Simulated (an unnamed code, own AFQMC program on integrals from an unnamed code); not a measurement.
# CH₂Si (triplet): AFQMC on the coupled-cluster ladder at distance Si1–C2 = 1.603 Å, cc-pVDZ

How near does AFQMC come to the top of the ladder for CH₂Si (triplet)?

The runs use the unnamed code, Gaussian basis, and an in-house AFQMC program on its integrals; all values are calculated; cc-pVDZ, frozen cores.

The runs, in order: PBE (unrestricted); r2SCAN (unrestricted); PBE0 (unrestricted); B3LYP (unrestricted); wB97M-V (unrestricted); B2PLYP (unrestricted); CCSD(T) on UHF; CCSDT(Q) on UHF; Phaseless AFQMC, CISD trial on UHF; Phaseless AFQMC, single-determinant trial on UHF; Free-projection AFQMC, CISD trial on UHF; CCSD(T) on ROHF; CCSDT(Q) on ROHF; Phaseless AFQMC, CISD trial on ROHF; Phaseless AFQMC, single-determinant trial on ROHF; Free-projection AFQMC, CISD trial on ROHF.

1 further run of the same task is left out (it didn't finish). Runs told in other sessions of the task aren't counted.

## Step 1: What is computed

The geometry derives from a PBE0/def2-TZVP stationary point (not a proven minimum). One bond is set to the value named and the two fragments are kept rigid.

4 atoms, charge 0, spin multiplicity 3.

Atoms are counted from 1 here; the program's logs count them from 0.

Bond lengths: Si1–C2 1.603 Å, Si1–H3 1.492 Å, Si1–H4 1.492 Å. Angles: C2–Si1–H3 125.7°, C2–Si1–H4 125.7°, H3–Si1–H4 108.7°.

As a file:

```xyz
4

Si    0.00000    0.00000    0.41554
C     0.00000    0.00000   -1.18746
H     0.00000    1.21249    1.28552
H     0.00000   -1.21249    1.28552
```

## Step 2: PBE (unrestricted)

Contents of in.yaml:

```yaml
crystal:
  periodic: [false, false, false]
  atoms:
    - {symbol: Si, position_ang: [0.000000, 0.000000, 0.415543]}
    - {symbol: C, position_ang: [0.000000, 0.000000, -1.187457]}
    - {symbol: H, position_ang: [0.000000, 1.212489, 1.285519]}
    - {symbol: H, position_ang: [0.000000, -1.212489, 1.285519]}
basis:
  gaussian: {orbitals: cc-pVDZ}
magnetization: {spin_polarized: true, initial_magnetization: 2}
hamiltonian: {xc: {name: PBE}}
output: {orbitals: {seedname: orbitals}}
```

Launch:

```sh
dft run in.yaml --threads 1 --pin off --events-out ev --progress --plain --max-ram 1382MiB
```

Log:

```text
Functional definition: PBE
  name "PBE"
  cite "Perdew, Burke & Ernzerhof, Phys. Rev. Lett. 77, 3865 (1996) doi:10.1103/PhysRevLett.77.3865"
  parent pbe
  parameter kappa = 0.804
  parameter beta = 0.06672455060314922
  exchange = pbe_x(kappa = kappa, mu = beta*pi^2/3)
  correlation = pbe_c(beta = beta)
534 factors; their error is unknown
mean field evaluation 1: about -8929.6786 eV, gradient 2.6e1 eV
mean field evaluation 2: about -8895.7150 eV, gradient 6.3e1 eV
mean field evaluation 4: about -8934.6459 eV, gradient 4.4e0 eV
mean field evaluation 8: about -8934.7962 eV, gradient 8.7e-2 eV
mean field evaluation 16: about -8934.7962 eV, gradient 6.9e-5 eV
mean field evaluation 32: about -8934.1322 eV, gradient 1.9e-2 eV
mean field -8934.79622170 eV, -328.3477049250 hartree, gradient 1.1e-5 eV, S^2 2.045173; 4 other end points of the search recorded, 0 dependent functions left out
reference -8934.79624818 eV, -328.3477058980 hartree; 12, 10 occupied and 30, 32 virtual orbitals, 534 factors
Total energy: -8934.79624818 eV, -328.3477058980 hartree
```

Wall time 3 s (1 thread of Intel Xeon Platinum 8259CL at 2.50GHz (Skylake/Cascade Lake), shared host).

From the report: ⟨S²⟩ of the determinant 2.045 (pure triplet: 2.00).

## Step 3: r2SCAN (unrestricted)

Edit in.yaml of step 2 so:

```diff
@@ -10,3 +10,2 @@
 magnetization: {spin_polarized: true, initial_magnetization: 2}
-hamiltonian: {xc: {name: PBE}}
-output: {orbitals: {seedname: orbitals}}
+hamiltonian: {xc: {name: r2SCAN}}
```

Launched as before.

Log:

```text
Functional definition: r2SCAN
  name "r2SCAN"
  cite "Furness, Kaplan, Ning, Perdew & Sun, J. Phys. Chem. Lett. 11, 8208 (2020) doi:10.1021/acs.jpclett.0c02405"
  cite "Furness, Kaplan, Ning, Perdew & Sun, J. Phys. Chem. Lett. 11, 9248 (2020) doi:10.1021/acs.jpclett.0c03077"
  parent r2scan
  parameter k0 = 0.174
  parameter k1 = 0.065
  parameter a1 = 4.9479
  exchange = r2scan_x(k0 = k0, k1 = k1, a1 = a1)
  correlation = r2scan_c
534 factors; their error is unknown
mean field evaluation 1: about -8934.9214 eV, gradient 2.3e1 eV
mean field evaluation 2: about -8913.3245 eV, gradient 5.4e1 eV
mean field evaluation 4: about -8939.0741 eV, gradient 4.3e0 eV
mean field evaluation 8: about -8939.2207 eV, gradient 9.6e-2 eV
mean field evaluation 16: about -8939.2212 eV, gradient 1.5e-5 eV
mean field evaluation 32: about -8939.0176 eV, gradient 1.1e0 eV
mean field -8939.22119360 eV, -328.5103196431 hartree, gradient 1.6e-5 eV, S^2 2.118466; 3 other end points of the search recorded, 0 dependent functions left out
reference -8939.22120202 eV, -328.5103199526 hartree; 12, 10 occupied and 30, 32 virtual orbitals, 534 factors
Total energy: -8939.22120202 eV, -328.5103199526 hartree
```

Run time: 5.5 s. Hardware: 1 thread of Intel Xeon Platinum 8259CL at 2.50GHz (Skylake/Cascade Lake), shared host.

From the report: ⟨S²⟩ of the determinant 2.118 (pure triplet: 2.00).

## Step 4: PBE0 (unrestricted)

Edit in.yaml of step 3 so:

```diff
@@ -10,2 +10,3 @@
 magnetization: {spin_polarized: true, initial_magnetization: 2}
-hamiltonian: {xc: {name: r2SCAN}}
+hamiltonian: {xc: {name: PBE0}}
+output: {orbitals: {seedname: orbitals}}
```

The command is unchanged.

Log, shortened:

```text
Functional definition: PBE0
  name "PBE0"
  cite "Adamo & Barone, J. Chem. Phys. 110, 6158 (1999) doi:10.1063/1.478522"
  cite "Perdew, Burke & Ernzerhof, Phys. Rev. Lett. 77, 3865 (1996) doi:10.1103/PhysRevLett.77.3865"
  parent pbe
[...]
402 factors; integrals over basis functions are off by at most 1.2e-3 eV
[...]
mean field -8935.74573760 eV, -328.3825989908 hartree, gradient 1.8e-5 eV, S^2 2.081672; 2 other end points of the search recorded, 0 dependent functions left out
reference -8935.74575758 eV, -328.3825997251 hartree; 12, 10 occupied and 30, 32 virtual orbitals, 402 factors
Total energy: -8935.74575758 eV, -328.3825997251 hartree
```

Run time: 3.1 s. Hardware: 1 thread of Intel Xeon Platinum 8259CL at 2.50GHz (Skylake/Cascade Lake), shared host.

From the report: ⟨S²⟩ of the determinant 2.082 (pure triplet: 2.00).

## Step 5: B3LYP (unrestricted)

Edit in.yaml of step 4 so:

```diff
@@ -10,3 +10,2 @@
 magnetization: {spin_polarized: true, initial_magnetization: 2}
-hamiltonian: {xc: {name: PBE0}}
-output: {orbitals: {seedname: orbitals}}
+hamiltonian: {xc: {name: B3LYP}}
```

The command is unchanged.

Log, shortened:

```text
Functional definition: B3LYP
  name "B3LYP"
  cite "Stephens, Devlin, Chabalowski & Frisch, J. Phys. Chem. 98, 11623 (1994) doi:10.1021/j100096a001"
  cite "Becke, Phys. Rev. A 38, 3098 (1988) doi:10.1103/PhysRevA.38.3098"
  cite "Lee, Yang & Parr, Phys. Rev. B 37, 785 (1988) doi:10.1103/PhysRevB.37.785"
  cite "Vosko, Wilk & Nusair, Can. J. Phys. 58, 1200 (1980) doi:10.1139/p80-159"
[...]
402 factors; integrals over basis functions are off by at most 1.2e-3 eV
[...]
mean field -8940.97359356 eV, -328.5747191538 hartree, gradient 1.4e-5 eV, S^2 2.049608; 2 other end points of the search recorded, 0 dependent functions left out
reference -8940.97378123 eV, -328.5747260507 hartree; 12, 10 occupied and 30, 32 virtual orbitals, 402 factors
Total energy: -8940.97378123 eV, -328.5747260507 hartree
```

It took 3.3 s on 1 thread of Intel Xeon Platinum 8259CL at 2.50GHz (Skylake/Cascade Lake), shared host.

From the report: ⟨S²⟩ of the determinant 2.050 (pure triplet: 2.00).

## Step 6: wB97M-V (unrestricted)

Edit in.yaml of step 5 so:

```diff
@@ -10,2 +10,3 @@
 magnetization: {spin_polarized: true, initial_magnetization: 2}
-hamiltonian: {xc: {name: B3LYP}}
+hamiltonian: {xc: {name: wB97M-V}}
+output: {orbitals: {seedname: orbitals}}
```

The command is unchanged.

Log, shortened:

```text
Functional definition: wB97M-V
  name "wB97M-V"
  cite "Mardirossian & Head-Gordon, J. Chem. Phys. 144, 214110 (2016) doi:10.1063/1.4952647"
  cite "Becke, J. Chem. Phys. 107, 8554 (1997) doi:10.1063/1.475007"
  cite "Vydrov & Van Voorhis, J. Chem. Phys. 133, 244103 (2010) doi:10.1063/1.3521275"
  # Of w^i u^j: cxij and so on, Table III.
[...]
  gx(w, u) = 1 - cx + cx01*u + cx10*w
  gss(w, u) = css00 + css04*u^4 + css10*w + css20*w^2 + css43*w^4*u^3
  gos(w, u) = cos00 + cos10*w + (cos20 + cos21*u)*w^2 + (cos60 + cos61*u)*w^6
[...]
      + integral(e_c_pw_mod_opposite_spin*gos(b97_w_opposite, b97_u_opposite)) + vv10(b, c)
402 factors; integrals over basis functions are off by at most 1.2e-3 eV
142 factors; integrals over basis functions are off by at most 7.6e-6 eV
[...]
mean field -8939.17495234 eV, -328.5086203080 hartree, gradient 2.2e-5 eV, S^2 2.063585; 2 other end points of the search recorded, 0 dependent functions left out
reference -8939.17498374 eV, -328.5086214619 hartree; 12, 10 occupied and 30, 32 virtual orbitals, 402 factors
Total energy: -8939.17498374 eV, -328.5086214619 hartree
```

Wall time 12 s (1 thread of Intel Xeon Platinum 8259CL at 2.50GHz (Skylake/Cascade Lake), shared host).

From the report: ⟨S²⟩ of the determinant 2.064 (pure triplet: 2.00).

## Step 7: B2PLYP (unrestricted)

Edit in.yaml of step 6 so:

```diff
@@ -10,3 +10,3 @@
 magnetization: {spin_polarized: true, initial_magnetization: 2}
-hamiltonian: {xc: {name: wB97M-V}}
-output: {orbitals: {seedname: orbitals}}
+hamiltonian: {xc: {name: B2PLYP}}
+correlation: {electrons: outside_noble_gas}
```

Launched as before.

Log, shortened:

```text
Functional definition: B2PLYP
  name "B2PLYP"
  cite "Grimme, J. Chem. Phys. 124, 034108 (2006) doi:10.1063/1.2148954"
  cite "Becke, Phys. Rev. A 38, 3098 (1988) doi:10.1103/PhysRevA.38.3098"
  cite "Lee, Yang & Parr, Phys. Rev. B 37, 785 (1988) doi:10.1103/PhysRevB.37.785"
[...]
402 factors; integrals over basis functions are off by at most 1.2e-3 eV
[...]
mean field -8934.14974242 eV, -328.3239472496 hartree, gradient 1.3e-6 eV, S^2 2.135427; 3 other end points of the search recorded, 0 dependent functions left out
6 core orbitals not correlated: weight in the atoms' cores, before any rotation towards them, 1.000 or more for the frozen orbitals, at most 0.000 for the correlated occupied ones
reference -8934.14986219 eV, -328.3239516511 hartree; 6, 4 occupied and 30, 32 virtual orbitals, 402 factors
second order -5.85592090 eV of doubles, -0.00000000 eV of singles
Total energy: -8935.73096083 eV, -328.3820559546 hartree
```

Run time: 3.9 s. Hardware: 1 thread of Intel Xeon Platinum 8259CL at 2.50GHz (Skylake/Cascade Lake), shared host.

From the report: ⟨S²⟩ of the determinant 2.135 (pure triplet: 2.00).

## Step 8: CCSD(T) on UHF

Edit in.yaml of step 7 so:

```diff
@@ -10,3 +10,2 @@
 magnetization: {spin_polarized: true, initial_magnetization: 2}
-hamiltonian: {xc: {name: B2PLYP}}
-correlation: {electrons: outside_noble_gas}
+correlation: {method: ccsd_t, electrons: outside_noble_gas, hamiltonian_folder: ham}
```

Same command.

Log, shortened:

```text
Functional definition: HF
  name "HF"
  cite "Fock, Z. Phys. 61, 126 (1930) doi:10.1007/BF01340294"
  parent pbe
[...]
402 factors; integrals over basis functions are off by at most 1.2e-3 eV
[...]
mean field -8919.20163521 eV, -327.7746144421 hartree, gradient 1.3e-6 eV, S^2 2.411551; 5 other end points of the search recorded, 0 dependent functions left out
determinant -8919.20163521 eV, -327.7746144421 hartree, with singles and doubles -8924.56582379 eV, -327.9717447362 hartree
determinant -8918.22048296 eV, -327.7385577616 hartree, with singles and doubles -8923.77516404 eV, -327.9426885263 hartree
determinant -8917.13260114 eV, -327.6985788423 hartree, with singles and doubles -8922.61779118 eV, -327.9001558585 hartree
6 core orbitals not correlated: weight in the atoms' cores, before any rotation towards them, 1.000 or more for the frozen orbitals, at most 0.000 for the correlated occupied ones
reference -8919.20163521 eV, -327.7746144421 hartree; 6, 4 occupied and 30, 32 virtual orbitals, 402 factors
second order -4.21625698 eV of doubles, -0.00000000 eV of singles
cycle   1  -5.36601658 eV  change   -1.8e-3 eV  update   3.8e-3
[...]
cycle  10  -5.37626479 eV  change   -5.3e-6 eV  update   2.8e-6
perturbative correction -0.18883313 eV, -0.0069394897 hartree
Total energy: -8924.76673314 eV, -327.9791280188 hartree
```

Run time: 4.4 s. Hardware: 1 thread of Intel Xeon Platinum 8259CL at 2.50GHz (Skylake/Cascade Lake), shared host.

From the report: ⟨S²⟩ of the determinant 2.412 (pure triplet: 2.00); correlation -5.5651 eV; T1 0.055; largest double amplitude 0.13.

This run also writes the integrals to the folder ham.

## Step 9: CCSDT(Q) on UHF

Edit in.yaml of step 8 so:

```diff
@@ -10,2 +10,2 @@
 magnetization: {spin_polarized: true, initial_magnetization: 2}
-correlation: {method: ccsd_t, electrons: outside_noble_gas, hamiltonian_folder: ham}
+correlation: {method: ccsdt_q, electrons: outside_noble_gas}
```

Launched as before.

Log, shortened:

```text
Functional definition: HF
  name "HF"
  cite "Fock, Z. Phys. 61, 126 (1930) doi:10.1007/BF01340294"
  parent pbe
[...]
790 factors; integrals over basis functions are off by at most 2.2e-7 eV
[...]
mean field -8919.20169946 eV, -327.7746168030 hartree, gradient 1.1e-6 eV, S^2 2.411552; 5 other end points of the search recorded, 0 dependent functions left out
determinant -8919.20169946 eV, -327.7746168030 hartree, with singles and doubles -8924.56587857 eV, -327.9717467493 hartree
determinant -8918.22055182 eV, -327.7385602925 hartree, with singles and doubles -8923.77523122 eV, -327.9426909952 hartree
determinant -8917.13266714 eV, -327.6985812678 hartree, with singles and doubles -8922.61785569 eV, -327.9001582292 hartree
6 core orbitals not correlated: weight in the atoms' cores, before any rotation towards them, 1.000 or more for the frozen orbitals, at most 0.000 for the correlated occupied ones
reference -8919.20169946 eV, -327.7746168030 hartree; 6, 4 occupied and 30, 32 virtual orbitals, 790 factors
second order -4.21627505 eV of doubles, -0.00000000 eV of singles
cycle   1  -4.87175397 eV  change   -6.6e-1 eV  update   8.7e-2
[...]
cycle  22  -5.62385460 eV  change   -2.3e-7 eV  update   2.2e-7
perturbative correction -0.01491381 eV, -0.0005480723 hartree
Total energy: -8924.84046786 eV, -327.9818377198 hartree
```

It took 25 s on 1 thread of Intel Xeon Platinum 8259CL at 2.50GHz (Skylake/Cascade Lake), shared host; peak memory 0.26 GiB.

From the report: ⟨S²⟩ of the determinant 2.412 (pure triplet: 2.00); correlation -5.6388 eV; T1 0.061; largest double amplitude 0.16.

## Step 10: Phaseless AFQMC, CISD trial on UHF

It reads the integrals that the CCSD(T) run on this determinant wrote.

Launch:

```sh
afqmc ham --method phaseless --trial cisd --walkers 60 --populations 1 --least-time 40 --time-step 0.005 --steps-per-block 50 --equilibration-blocks 28 --max-blocks 300 --target-error 0.00038 --factor-cut 1e-05 --start spin_pure --seed 6373 --release-times 0.24,0.51,0.99,1.62,2.4 --release-step 0.03 --release-every 4 --taylor-order 6
```

Log:

```text
orbitals 36  electrons 6 4  factors 271 of 402
reference energy -327.77461444 Eh
CCSD correlation -0.19757361 Eh in 13 cycles, weight of the determinant in the CISD state 0.8274
energy of the start -327.955869 Eh
 block  time / (1/Eh)  mean weight  energy / Eh
     1     0.250  0.9991  -327.961106
     2     0.500  0.9993  -327.967545
     3     0.750  1.0012  -327.969217
     4     1.000  1.0017  -327.974738
     5     1.250  1.0000  -327.976064
     6     1.500  1.0022  -327.977361
     7     1.750  0.9991  -327.979058
     8     2.000  0.9986  -327.982041
     9     2.250  0.9968  -327.982573
    10     2.500  0.9980  -327.979377
    17     4.250  0.9999  -327.982985
    25     6.250  0.9992  -327.977992
    33     8.250  0.9990  -327.977660
    41    10.250  1.0032  -327.979408
    49    12.250  1.0001  -327.980821
    57    14.250  0.9998  -327.977690
    65    16.250  0.9999  -327.976997
    73    18.250  1.0006  -327.982635
    81    20.250  0.9997  -327.976304
    89    22.250  1.0009  -327.989675
    97    24.250  1.0005  -327.977498
   105    26.250  0.9986  -327.991280
   113    28.250  0.9993  -327.988775
   121    30.250  1.0005  -327.979333
   129    32.250  0.9986  -327.979343
   137    34.250  0.9996  -327.989150
   145    36.250  0.9988  -327.981351
   153    38.250  1.0002  -327.981509
   161    40.250  0.9999  -327.976262
   169    42.250  0.9984  -327.977015
   177    44.250  1.0009  -327.978076
   185    46.250  1.0022  -327.976698
   193    48.250  0.9973  -327.987719
   201    50.250  0.9993  -327.976839
   209    52.250  0.9992  -327.988120
   217    54.250  0.9996  -327.981636
   225    56.250  0.9998  -327.986855
   233    58.250  0.9969  -327.981791
   241    60.250  1.0003  -327.975514
   249    62.250  1.0003  -327.974448
   257    64.250  1.0014  -327.983128
   265    66.250  1.0008  -327.985376
   273    68.250  1.0005  -327.985514
   281    70.250  1.0011  -327.980640
   289    72.250  0.9990  -327.982153
   297    74.250  0.9971  -327.979529
   305    76.250  0.9986  -327.985066
   313    78.250  0.9977  -327.984124
   321    80.250  0.9996  -327.984500
blocks merged  error / Eh  count
     1  0.000267  300
     2  0.000339  150
     4  0.000422  75
     8  0.000513  37
    16  0.000582  18
    32  0.000445  9
released: time / (1/Eh)  energy / Eh  error  mean overlap
  0.24  -327.980840  0.000605  1.0021
  0.51  -327.981081  0.000449  1.0085
  0.99  -327.981321  0.000406  1.0074
  1.62  -327.981812  0.000567  1.0206
  2.40  -327.981678  0.000805  1.0044
energy -327.980681 +/- 0.000582 Eh
```

Energy -8924.8090 ± 0.0158 eV. Caveats: constraint bias not in the error; error above the target.

## Step 11: Phaseless AFQMC, single-determinant trial on UHF

It reads the integrals that the CCSD(T) run on this determinant wrote.

Launch:

```sh
afqmc ham --method phaseless --trial hf --walkers 120 --populations 1 --least-time 40 --time-step 0.005 --steps-per-block 20 --equilibration-blocks 112 --max-blocks 600 --target-error 0.00114 --factor-cut 1e-05 --start spin_pure --seed 4920 --taylor-order 6
```

Log:

```text
orbitals 36  electrons 6 4  factors 271 of 402
reference energy -327.77461444 Eh
CCSD correlation -0.19757361 Eh in 13 cycles, weight of the determinant in the CISD state 0.8274
energy of the start -327.783214 Eh
 block  time / (1/Eh)  mean weight  energy / Eh
     1     0.100  1.0008  -327.818531
     2     0.200  1.0023  -327.846488
     3     0.300  1.0012  -327.868665
     4     0.400  1.0020  -327.880615
     5     0.500  1.0022  -327.895638
     6     0.600  1.0005  -327.909385
     7     0.700  1.0000  -327.918858
     8     0.800  1.0009  -327.929168
     9     0.900  0.9991  -327.937778
    10     1.000  1.0005  -327.932692
    18     1.800  0.9995  -327.971897
    35     3.500  0.9999  -328.001189
    52     5.200  0.9984  -327.975287
    69     6.900  0.9999  -327.974289
    86     8.600  1.0018  -327.972342
   103    10.300  0.9992  -327.990591
   120    12.000  0.9996  -327.976772
   137    13.700  1.0021  -327.981963
   154    15.400  1.0015  -328.006273
   171    17.100  1.0012  -327.997989
   188    18.800  1.0014  -327.964057
   205    20.500  1.0002  -327.995565
   222    22.200  1.0013  -327.992239
   239    23.900  0.9994  -327.986605
   256    25.600  0.9984  -328.000869
   273    27.300  1.0013  -327.964446
   290    29.000  0.9999  -327.961467
   307    30.700  0.9980  -327.981150
   324    32.400  1.0013  -327.985870
   341    34.100  1.0009  -327.975847
   358    35.800  0.9997  -327.979686
   375    37.500  1.0000  -328.027112
   392    39.200  0.9992  -327.995683
   409    40.900  0.9994  -327.973165
   426    42.600  1.0001  -327.988927
   443    44.300  0.9997  -327.961864
   460    46.000  0.9990  -327.979069
   477    47.700  0.9981  -327.992907
   494    49.400  0.9997  -327.967184
   511    51.100  0.9989  -327.963404
   528    52.800  0.9995  -327.969646
   545    54.500  1.0001  -327.991300
   562    56.200  1.0025  -327.998847
   579    57.900  1.0000  -327.998861
   596    59.600  1.0018  -327.983482
   613    61.300  0.9992  -327.993209
   630    63.000  1.0001  -327.982430
   647    64.700  1.0008  -327.975586
   664    66.400  1.0020  -327.966340
   681    68.100  1.0006  -327.959329
   698    69.800  1.0001  -327.953912
blocks merged  error / Eh  count
     1  0.000586  600
     2  0.000776  300
     4  0.001016  150
     8  0.001276  75
    16  0.001529  37
    32  0.002011  18
    64  0.002344  9
energy -327.981848 +/- 0.002011 Eh
```

Energy -8924.8407 ± 0.0547 eV. The run doesn't count as converged. Caveats: constraint bias not in the error; error not settled; error above the target.

## Step 12: Free-projection AFQMC, CISD trial on UHF

It reads the integrals that the CCSD(T) run on this determinant wrote.

Launch:

```sh
afqmc ham --method free --trial cisd --walkers 60 --time-step 0.03 --max-blocks 80 --target-error 0.00038 --factor-cut 1e-05 --seed 6536 --times 0,0.21,0.42,0.81,1.2,1.8,2.4,3 --taylor-order 8
```

Log:

```text
orbitals 36  electrons 6 4  factors 271 of 402
reference energy -327.77461444 Eh
CCSD correlation -0.19757361 Eh in 13 cycles, weight of the determinant in the CISD state 0.8274
repeat  energy at the last time / Eh  error
    10  -327.980484  0.000996
    20  -327.980883  0.000821
    30  -327.981317  0.000718
    40  -327.980998  0.000605
    50  -327.981405  0.000605
    60  -327.981288  0.000551
    70  -327.981387  0.000498
    80  -327.981226  0.000480
time / (1/Eh)  energy / Eh  error  mean overlap
  0.00  -327.972307  0.000142  1.2085
  0.21  -327.975627  0.000211  1.2074
  0.42  -327.977267  0.000204  1.2107
  0.81  -327.979047  0.000283  1.2114
  1.20  -327.979867  0.000280  1.2091
  1.80  -327.980795  0.000348  1.2208
  2.40  -327.982263  0.000484  1.1979
  3.00  -327.981226  0.000480  1.2188
energy -327.981226 +/- 0.000480 Eh
```

Energy -8924.8238 ± 0.0131 eV. Caveats: remainder of the start not in the error; start is not spin pure.

[end of part 1 of 2]
